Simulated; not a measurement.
**AlHSO (triplet): geometry optimisation**

Aim: relax a generated start of AlHSO (triplet) and see which bonds hold.

The runs use an electronic-structure code, Gaussian basis; UKS PBE0/def2-TZVP.

### Step 1. Where the work starts

4 atoms, charge 0, spin multiplicity 3.

Atoms are counted from 1 here; the program's logs count them from 0.

Bond lengths: Al1–S2 2.259 Å, Al1–O3 1.644 Å, O3–H4 0.949 Å. Angles: S2–Al1–O3 126.0°, Al1–O3–H4 178.1°.

As a file:

```xyz
4
charge 0, multiplicity 3
Al    0.22705   -0.75802   -0.00794
S    -1.21144    0.98347    0.00888
O     1.86779   -0.65699   -0.00429
H     2.81294   -0.56648   -0.00183
```

The start was built by rule and, where that kept it together, relaxed with GFN2-xTB. Sticks and bond lists go by distance. 

### Step 2. Relaxation

File in.yaml:

```yaml
crystal:
  periodic: [false, false, false]
  atoms:
    - {symbol: Al, position_ang: [0.227047, -0.758020, -0.007944]}
    - {symbol: S, position_ang: [-1.211441, 0.983470, 0.008883]}
    - {symbol: O, position_ang: [1.867789, -0.656989, -0.004290]}
    - {symbol: H, position_ang: [2.812944, -0.566476, -0.001831]}
basis:
  gaussian: {orbitals: def2-TZVP}
magnetization: {spin_polarized: true, initial_magnetization: 2}
hamiltonian: {xc: pbe0}
relax: {f_tol: 0.004, max_steps: 80}
```

Run with:

```bash
$ dft run in.yaml --threads 1 --pin off --events-out ev --progress --plain --max-ram 2176MiB
```

The log of the run:

```text
Functional definition: PBE0
  name "PBE0"
  cite "Adamo & Barone, J. Chem. Phys. 110, 6158 (1999) doi:10.1063/1.478522"
  cite "Perdew, Burke & Ernzerhof, Phys. Rev. Lett. 77, 3865 (1996) doi:10.1103/PhysRevLett.77.3865"
  parent pbe
  parameter a = 0.25
  parameter kappa = 0.804
  parameter beta = 0.06672455060314922
  exchange = (1 - a)*pbe_x(kappa = kappa, mu = beta*pi^2/3) + a*exact_x
  correlation = pbe_c(beta = beta)
745 factors; their error is unknown
mean field evaluation 1: about -19481.9579 eV, gradient 4.3e1 eV
mean field evaluation 2: about -19443.5336 eV, gradient 9.7e1 eV
mean field evaluation 4: about -19487.9184 eV, gradient 6.4e0 eV
mean field evaluation 8: about -19488.1279 eV, gradient 1.0e-1 eV
mean field evaluation 16: about -19488.1711 eV, gradient 3.4e-4 eV
mean field evaluation 32: about -19488.1711 eV, gradient 9.7e-6 eV
mean field -19488.17110755 eV, -716.1770786457 hartree, gradient 9.7e-6 eV, S^2 2.007118; 1 other end points of the search recorded, 0 dependent functions left out
the calculation of the forces begins
reference -19488.17113332 eV, -716.1770795927 hartree; 20, 18 occupied and 91, 93 virtual orbitals, 745 factors
relax step   1: F+E_penalty+E_count = -19488.17110755 eV  Δ(F+E_penalty+E_count) = +0.000e0 eV  max|allowed force component| = 6.587e-1 eV/Å  Δτ_max = 0.0000 Å  (60 SCF iters, accepted)
these checks for a lower state are left out or cut short: starts, cluster_reference, orbital_swaps, neighbouring_geometries, increment
745 factors; their error is unknown
mean field -19488.20698937 eV, -716.1783972784 hartree, gradient 6.8e-6 eV, S^2 2.007034; 0 other end points of the search recorded, 0 dependent functions left out
the calculation of the forces begins
reference -19488.20701514 eV, -716.1783982253 hartree; 20, 18 occupied and 91, 93 virtual orbitals, 745 factors
relax step   2: F+E_penalty+E_count = -19488.20698937 eV  Δ(F+E_penalty+E_count) = -3.588e-2 eV  max|allowed force component| = 3.455e-1 eV/Å  Δτ_max = 0.0965 Å  (49 SCF iters, accepted)
these checks for a lower state are left out or cut short: starts, cluster_reference, orbital_swaps, neighbouring_geometries, increment
745 factors; their error is unknown
mean field -19488.21445314 eV, -716.1786715666 hartree, gradient 1.9e-6 eV, S^2 2.006929; 0 other end points of the search recorded, 0 dependent functions left out
the calculation of the forces begins
reference -19488.21447889 eV, -716.1786725129 hartree; 20, 18 occupied and 91, 93 virtual orbitals, 745 factors
relax step   3: F+E_penalty+E_count = -19488.21445314 eV  Δ(F+E_penalty+E_count) = -7.464e-3 eV  max|allowed force component| = 8.244e-2 eV/Å  Δτ_max = 0.0625 Å  (52 SCF iters, accepted)
these checks for a lower state are left out or cut short: starts, cluster_reference, orbital_swaps, neighbouring_geometries, increment
745 factors; their error is unknown
mean field evaluation 64: about -19488.2147 eV, gradient 1.6e-5 eV
mean field -19488.21472247 eV, -716.1786814642 hartree, gradient 6.0e-6 eV, S^2 2.006877; 0 other end points of the search recorded, 0 dependent functions left out
the calculation of the forces begins
reference -19488.21474821 eV, -716.1786824104 hartree; 20, 18 occupied and 91, 93 virtual orbitals, 745 factors
relax step   4: F+E_penalty+E_count = -19488.21472247 eV  Δ(F+E_penalty+E_count) = -2.693e-4 eV  max|allowed force component| = 2.960e-2 eV/Å  Δτ_max = 0.0031 Å  (45 SCF iters, accepted)
these checks for a lower state are left out or cut short: starts, cluster_reference, orbital_swaps, neighbouring_geometries, increment
745 factors; their error is unknown
mean field -19488.21474310 eV, -716.1786822226 hartree, gradient 3.6e-6 eV, S^2 2.006871; 0 other end points of the search recorded, 0 dependent functions left out
the calculation of the forces begins
reference -19488.21476885 eV, -716.1786831688 hartree; 20, 18 occupied and 91, 93 virtual orbitals, 745 factors
relax step   5: F+E_penalty+E_count = -19488.21474310 eV  Δ(F+E_penalty+E_count) = -2.064e-5 eV  max|allowed force component| = 2.154e-2 eV/Å  Δτ_max = 0.0005 Å  (41 SCF iters, accepted)
these checks for a lower state are left out or cut short: starts, cluster_reference, orbital_swaps, neighbouring_geometries, increment
745 factors; their error is unknown
mean field -19488.21512333 eV, -716.1786961957 hartree, gradient 1.0e-6 eV, S^2 2.006864; 0 other end points of the search recorded, 0 dependent functions left out
the calculation of the forces begins
reference -19488.21514907 eV, -716.1786971416 hartree; 20, 18 occupied and 91, 93 virtual orbitals, 745 factors
relax step   6: F+E_penalty+E_count = -19488.21512333 eV  Δ(F+E_penalty+E_count) = -3.802e-4 eV  max|allowed force component| = 3.975e-2 eV/Å  Δτ_max = 0.0082 Å  (51 SCF iters, accepted)
these checks for a lower state are left out or cut short: starts, cluster_reference, orbital_swaps, neighbouring_geometries, increment
745 factors; their error is unknown
mean field evaluation 96: about -19488.1689 eV, gradient 1.0e0 eV
mean field -19488.21600791 eV, -716.1787287034 hartree, gradient 1.1e-6 eV, S^2 2.006856; 0 other end points of the search recorded, 0 dependent functions left out
the calculation of the forces begins
reference -19488.21603362 eV, -716.1787296482 hartree; 20, 18 occupied and 91, 93 virtual orbitals, 745 factors
relax step   7: F+E_penalty+E_count = -19488.21600791 eV  Δ(F+E_penalty+E_count) = -8.846e-4 eV  max|allowed force component| = 2.306e-1 eV/Å  Δτ_max = 0.0181 Å  (48 SCF iters, accepted)
these checks for a lower state are left out or cut short: starts, cluster_reference, orbital_swaps, neighbouring_geometries, increment
745 factors; their error is unknown
mean field -19488.21668489 eV, -716.1787535819 hartree, gradient 1.1e-6 eV, S^2 2.006843; 0 other end points of the search recorded, 0 dependent functions left out
the calculation of the forces begins
reference -19488.21671061 eV, -716.1787545272 hartree; 20, 18 occupied and 91, 93 virtual orbitals, 745 factors
relax step   8: F+E_penalty+E_count = -19488.21668489 eV  Δ(F+E_penalty+E_count) = -6.770e-4 eV  max|allowed force component| = 9.440e-2 eV/Å  Δτ_max = 0.0052 Å  (53 SCF iters, accepted)
these checks for a lower state are left out or cut short: starts, cluster_reference, orbital_swaps, neighbouring_geometries, increment
745 factors; their error is unknown
mean field evaluation 128: about -19488.2181 eV, gradient 1.4e-3 eV
mean field -19488.21813719 eV, -716.1788069531 hartree, gradient 1.4e-6 eV, S^2 2.006824; 0 other end points of the search recorded, 0 dependent functions left out
the calculation of the forces begins
reference -19488.21816288 eV, -716.1788078970 hartree; 20, 18 occupied and 91, 93 virtual orbitals, 745 factors
relax step   9: F+E_penalty+E_count = -19488.21813719 eV  Δ(F+E_penalty+E_count) = -1.452e-3 eV  max|allowed force component| = 4.438e-1 eV/Å  Δτ_max = 0.0238 Å  (49 SCF iters, accepted)
these checks for a lower state are left out or cut short: starts, cluster_reference, orbital_swaps, neighbouring_geometries, increment
745 factors; their error is unknown
mean field -19488.23660742 eV, -716.1794857213 hartree, gradient 2.4e-6 eV, S^2 2.006654; 0 other end points of the search recorded, 0 dependent functions left out
the calculation of the forces begins
reference -19488.23663288 eV, -716.1794866573 hartree; 20, 18 occupied and 91, 93 virtual orbitals, 745 factors
relax step  10: F+E_penalty+E_count = -19488.23660742 eV  Δ(F+E_penalty+E_count) = -1.847e-2 eV  max|allowed force component| = 1.613e0 eV/Å  Δτ_max = 0.1952 Å  (54 SCF iters, accepted)
these checks for a lower state are left out or cut short: starts, cluster_reference, orbital_swaps, neighbouring_geometries, increment
745 factors; their error is unknown
mean field evaluation 160: about -19488.2401 eV, gradient 2.2e-5 eV
mean field -19488.24009403 eV, -716.1796138519 hartree, gradient 1.8e-6 eV, S^2 2.006647; 0 other end points of the search recorded, 0 dependent functions left out
the calculation of the forces begins
reference -19488.24011948 eV, -716.1796147874 hartree; 20, 18 occupied and 91, 93 virtual orbitals, 745 factors
relax step  11: F+E_penalty+E_count = -19488.24009403 eV  Δ(F+E_penalty+E_count) = -3.487e-3 eV  max|allowed force component| = 1.561e0 eV/Å  Δτ_max = 0.0064 Å  (53 SCF iters, accepted)
these checks for a lower state are left out or cut short: starts, cluster_reference, orbital_swaps, neighbouring_geometries, increment
745 factors; their error is unknown
mean field -19488.29180478 eV, -716.1815141872 hartree, gradient 6.0e-6 eV, S^2 2.006647; 0 other end points of the search recorded, 0 dependent functions left out
the calculation of the forces begins
reference -19488.29182987 eV, -716.1815151089 hartree; 20, 18 occupied and 91, 93 virtual orbitals, 745 factors
relax step  12: F+E_penalty+E_count = -19488.29180478 eV  Δ(F+E_penalty+E_count) = -5.171e-2 eV  max|allowed force component| = 1.274e-1 eV/Å  Δτ_max = 0.1008 Å  (49 SCF iters, accepted)
these checks for a lower state are left out or cut short: starts, cluster_reference, orbital_swaps, neighbouring_geometries, increment
745 factors; their error is unknown
mean field -19488.29824699 eV, -716.1817509339 hartree, gradient 5.9e-6 eV, S^2 2.006601; 0 other end points of the search recorded, 0 dependent functions left out
the calculation of the forces begins
reference -19488.29827200 eV, -716.1817518529 hartree; 20, 18 occupied and 91, 93 virtual orbitals, 745 factors
relax step  13: F+E_penalty+E_count = -19488.29824699 eV  Δ(F+E_penalty+E_count) = -6.442e-3 eV  max|allowed force component| = 9.385e-2 eV/Å  Δτ_max = 0.0622 Å  (50 SCF iters, accepted)
these checks for a lower state are left out or cut short: starts, cluster_reference, orbital_swaps, neighbouring_geometries, increment
745 factors; their error is unknown
mean field evaluation 192: about -19488.2541 eV, gradient 7.1e-1 eV
mean field -19488.29922242 eV, -716.1817867803 hartree, gradient 6.5e-6 eV, S^2 2.006578; 0 other end points of the search recorded, 0 dependent functions left out
the calculation of the forces begins
reference -19488.29924739 eV, -716.1817876979 hartree; 20, 18 occupied and 91, 93 virtual orbitals, 745 factors
relax step  14: F+E_penalty+E_count = -19488.29922242 eV  Δ(F+E_penalty+E_count) = -9.754e-4 eV  max|allowed force component| = 1.670e-2 eV/Å  Δτ_max = 0.0254 Å  (52 SCF iters, accepted)
these checks for a lower state are left out or cut short: starts, cluster_reference, orbital_swaps, neighbouring_geometries, increment
745 factors; their error is unknown
mean field -19488.29945366 eV, -716.1817952781 hartree, gradient 4.1e-6 eV, S^2 2.006565; 0 other end points of the search recorded, 0 dependent functions left out
the calculation of the forces begins
reference -19488.29947862 eV, -716.1817961954 hartree; 20, 18 occupied and 91, 93 virtual orbitals, 745 factors
relax step  15: F+E_penalty+E_count = -19488.29945366 eV  Δ(F+E_penalty+E_count) = -2.312e-4 eV  max|allowed force component| = 2.909e-3 eV/Å  Δτ_max = 0.0194 Å  (51 SCF iters, accepted)
745 factors; their error is unknown
mean field evaluation 224: about -19488.0334 eV, gradient 6.6e0 eV
mean field -19488.29945366 eV, -716.1817952781 hartree, gradient 4.1e-6 eV, S^2 2.006565; 2 other end points of the search recorded, 0 dependent functions left out
the calculation of the forces begins
reference -19488.29947862 eV, -716.1817961954 hartree; 20, 18 occupied and 91, 93 virtual orbitals, 745 factors
Total energy: -19488.29947862 eV, -716.1817961954 hartree
Atom 0 at     0.166625    -0.917745    -0.009786 Å, force     0.000502    -0.000154    -0.000001 eV/Å
Atom 1 at    -0.789857     1.089955     0.010703 Å, force     0.000416    -0.000091    -0.000000 eV/Å
Atom 2 at     1.859999    -0.957805    -0.007593 Å, force     0.001722     0.002909     0.000035 eV/Å
Atom 3 at     2.459573    -0.212420     0.001495 Å, force    -0.002639    -0.002664    -0.000033 eV/Å
Dipole moment:     0.076487    -0.015330    -0.000049 e Å
```

It took 2.3 min on 1 thread of Arm Neoverse V1, shared host; peak memory 0.31 GiB.

Along the way:

| step | energy from step 1 (eV) | largest force component (eV/Å) |
| --- | --- | --- |
| 1 | 0.0000 | 0.6587 |
| 2 | -0.0359 | 0.3455 |
| 3 | -0.0433 | 0.0824 |
| 4 | -0.0436 | 0.0296 |
| 5 | -0.0436 | 0.0215 |
| 6 | -0.0440 | 0.0398 |
| 7 | -0.0449 | 0.2306 |
| 8 | -0.0456 | 0.0944 |
| 9 | -0.0470 | 0.4438 |
| 10 | -0.0655 | 1.6130 |
| 11 | -0.0690 | 1.5607 |
| 12 | -0.1207 | 0.1274 |
| 13 | -0.1271 | 0.0939 |
| 14 | -0.1281 | 0.0167 |
| 15 | -0.1283 | 0.0029 |

Distances of close pairs at the start and the end, largest changes first:

```csv
bond,before (Å),after (Å),change (Å)
Al1–O3,1.644,1.694,+0.050
Al1–S2,2.259,2.224,-0.035
O3–H4,0.949,0.957,+0.007
```

Mulliken charges at the end point, from the report:

| atom | value (e) |
| --- | --- |
| Al1 | 0.43 |
| S2 | -0.21 |
| O3 | -0.54 |
| H4 | 0.31 |

At the end: Bond lengths: Al1–S2 2.224 Å, Al1–O3 1.694 Å, O3–H4 0.957 Å. Angles: S2–Al1–O3 116.8°, Al1–O3–H4 127.5°.

### Step 3. Summary of results

| quantity | value |
| --- | --- |
| steps | 15 |
| energy gained | 0.128 eV |
| shift from the start (rms) | 0.369 Å |
| total energy | -19488.2995 eV |
| dipole moment | 0.37 D |
| ⟨S²⟩ | 2.007 |

In words: The bonds of the start are those of the end. Al1–O3 went from 1.644 to 1.694 Å. No vibrations were run, so this is a stationary point, not a proven minimum, and this spin need not be the ground state's.
